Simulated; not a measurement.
**P2H3 (doublet): inputs that go wrong**

3 inputs are run for P2H3 (doublet) as typed; the log has to tell whether the result can be used and what must change.

Program: an electronic-structure code, Gaussian basis. Level of theory: the settings change from run to run. These are calculated values, not measurements.

25 further runs of the same task are left out: 11 that didn't finish, 14 set aside as unsound or not needed.

### Step 1. What is computed

The geometry is a PBE0/def2-TZVP stationary point (not a proven minimum).

5 atoms, charge 0, spin multiplicity 2.

Atoms are counted from 1 here; the program's logs count them from 0.

Bond lengths: P1–P2 2.172 Å, P1–H3 1.420 Å, P1–H4 1.417 Å, P2–H5 1.425 Å. Angles: P2–P1–H3 99.9°, P2–P1–H4 97.1°, H3–P1–H4 95.4°, P1–P2–H5 91.8°.

### Step 2. Try 1

The input, in.yaml:

```yaml
crystal:
  periodic: [false, false, false]
  atoms:
    - {symbol: P, position_ang: [0.093115, 0.049154, 1.058475]}
    - {symbol: P, position_ang: [-0.044225, -0.081602, -1.105068]}
    - {symbol: H, position_ang: [-1.047425, 0.851426, 1.327277]}
    - {symbol: H, position_ang: [-0.541730, -1.184578, 1.348326]}
    - {symbol: H, position_ang: [0.086751, 1.330267, -1.243818]}
basis:
  gaussian: {orbitals: cc-pVDZ}
magnetization: {spin_polarized: false, initial_magnetization: 1}
correlation: {method: sc_nevpt2, electrons: valence, active_space: {window: {electrons: 9, orbitals: 5}}}
output: {forces: true}
```

Command:

```sh
dft run in.yaml --threads 1 --pin off --events-out ev --progress --plain --max-ram 2393MiB
```

Output:

```text
Functional definition: HF
  name "HF"
  cite "Fock, Z. Phys. 61, 126 (1930) doi:10.1007/BF01340294"
  parent pbe
  exchange = exact_x
  correlation = 0
517 factors; integrals over basis functions are off by at most 1.2e-3 eV
mean field evaluation 1: about -18589.6843 eV, gradient 1.1e1 eV
mean field evaluation 2: about -18589.7110 eV, gradient 1.1e1 eV
mean field evaluation 4: about -18590.6329 eV, gradient 1.5e0 eV
mean field evaluation 8: about -18590.6542 eV, gradient 1.3e-1 eV
mean field -18590.65444218 eV, -683.1939495520 hartree, gradient 1.0e-6 eV, S^2 0.750000; 0 other end points of the search recorded, 0 dependent functions left out
reference -18590.65444218 eV, -683.1939495520 hartree; 17, 16 occupied and 34, 35 virtual orbitals, 517 factors
state -18590.65444218 eV, -683.1939495520 hartree
state -18590.65444218 eV, -683.1939495520 hartree; corrected -18596.41012797 eV, -683.4054671034 hartree
WARN: 4 active orbitals are nearly empty or full. The corrections depend on them more than the energy does, and are more stable in an active space without them
the calculation of the forces begins
Error: an active orbital is full or empty, and SC-NEVPT2 has no forces then: leave it out of the active space
```

Run time: 3.9 s. Hardware: 1 thread of Intel Xeon at 2.50GHz, shared host.

**Diagnosis.** The run stopped with an error. It says: «an active orbital is full or empty, and SC-NEVPT2 has no forces then: leave it out of the active space». Cure: drop the forces, or choose an active space whose orbitals are all partly filled.

### Step 3. Try 2

The input, in.yaml:

```yaml
crystal:
  periodic: [false, false, false]
  atoms:
    - {symbol: P, position_ang: [0.093115, 0.049154, 1.058475]}
    - {symbol: P, position_ang: [-0.044225, -0.081602, -1.105068]}
    - {symbol: H, position_ang: [-1.047425, 0.851426, 1.327277]}
    - {symbol: H, position_ang: [-0.541730, -1.184578, 1.348326]}
    - {symbol: H, position_ang: [0.086751, 1.330267, -1.243818]}
basis:
  gaussian: {orbitals: "6-31G*"}
magnetization: {spin_polarized: false, initial_magnetization: 1}
correlation: {method: fic_mrcisd_q, electrons: outside_noble_gas, active_space: {window: {electrons: 3, orbitals: 3}, states: [{multiplicity: 2, irrep: E1u, weights: [1]}]}}
```

Launched as before.

Output:

```text
Functional definition: HF
  name "HF"
  cite "Fock, Z. Phys. 61, 126 (1930) doi:10.1007/BF01340294"
  parent pbe
  exchange = exact_x
  correlation = 0
806 factors; integrals over basis functions are off by at most 1.4e-7 eV
mean field evaluation 1: about -18588.4648 eV, gradient 1.1e1 eV
mean field evaluation 2: about -18588.5074 eV, gradient 1.1e1 eV
mean field evaluation 4: about -18589.4722 eV, gradient 1.5e0 eV
mean field evaluation 8: about -18589.4935 eV, gradient 4.3e-2 eV
mean field -18589.49359541 eV, -683.1512892202 hartree, gradient 1.8e-6 eV, S^2 0.750000; 0 other end points of the search recorded, 0 dependent functions left out
reference -18589.49359541 eV, -683.1512892202 hartree; 17, 16 occupied and 27, 28 virtual orbitals, 806 factors
Error: the irrep E1u is not accepted for these orbitals, which take A, or 1 to 1
```

Run time: 1.8 s. Hardware: 1 thread of Intel Xeon at 2.50GHz, shared host.

What is wrong: The run stopped with an error. The symmetry label isn't in the molecule's group. Cure: name an irrep that the log lists.

### Step 4. Try 3

The input, in.yaml:

```yaml
crystal:
  periodic: [false, false, false]
  atoms:
    - {symbol: P, position_ang: [0.093115, 0.049154, 1.058475]}
    - {symbol: P, position_ang: [-0.044225, -0.081602, -1.105068]}
    - {symbol: H, position_ang: [-1.047425, 0.851426, 1.327277]}
    - {symbol: H, position_ang: [-0.541730, -1.184578, 1.348326]}
    - {symbol: H, position_ang: [0.086751, 1.330267, -1.243818]}
basis:
  gaussian: {orbitals: def2-SVP, point_charges: [{charge: -0.50, position_ang: [4.915, -0.396, -0.703]}]}
magnetization: {spin_polarized: false, initial_magnetization: 9}
correlation: {method: bccd, electrons: outside_noble_gas}
```

Same command.

Output, cut to the lines that bear on the results:

```text
Functional definition: HF
  name "HF"
  cite "Fock, Z. Phys. 61, 126 (1930) doi:10.1007/BF01340294"
  parent pbe
[...]
479 factors; integrals over basis functions are off by at most 1.3e-3 eV
[...]
a density is far from that of the atoms, so the factors are made again for it
520 factors; integrals over basis functions are off by at most 1.2e-3 eV
[...]
mean field -18558.86118438 eV, -682.0255688781 hartree, gradient 4.2e-6 eV, S^2 24.750000; 1 other end points of the search recorded, 0 dependent functions left out
10 core orbitals not correlated: weight in the atoms' cores, before any rotation towards them, 1.000 or more for the frozen orbitals, at most 0.000 for the correlated occupied ones
reference -18558.86118438 eV, -682.0255688781 hartree; 11, 2 occupied and 30, 39 virtual orbitals, 520 factors
second order -4.36082470 eV of doubles, -0.09019022 eV of singles
cycle   1  -5.12424599 eV  change   -6.7e-1 eV  update   6.0e-2
[...]
cycle  11  -5.32619974 eV  change    2.7e-6 eV  update   4.6e-6
Total energy: -18564.18738412 eV, -682.2213031084 hartree
```

Run time: 8 s. Hardware: 1 thread of Intel Xeon at 2.50GHz, shared host.

What is wrong: The run converged, which proves nothing about the input. Far too many unpaired electrons are asked for. Its energy belongs to the state of multiplicity 10, not to the doublet that was meant. Cure: set initial_magnetization to that of the wanted state.

### Step 5. How the runs ended

| try | level | ended | cause | time |
| --- | --- | --- | --- | --- |
| 1 | NEVPT2(9,5)/cc-pVDZ | stopped by an error | an active orbital is full or empty, and SC-NEVPT2 has no forces then: leave it out of the active space | 3.9 s |
| 2 | MRCISD+Q(3,3)/6-31G* | stopped by an error | the symmetry label isn't in the molecule's group | 1.8 s |
| 3 | BCCD on ROHF/def2-SVP | converged | far too many unpaired electrons are asked for | 8 s |

2 stopped by an error, 1 converged. The input that converges on a wrong geometry or spin is the dangerous one: no error points at it, so geometry and ⟨S²⟩ have to be checked.
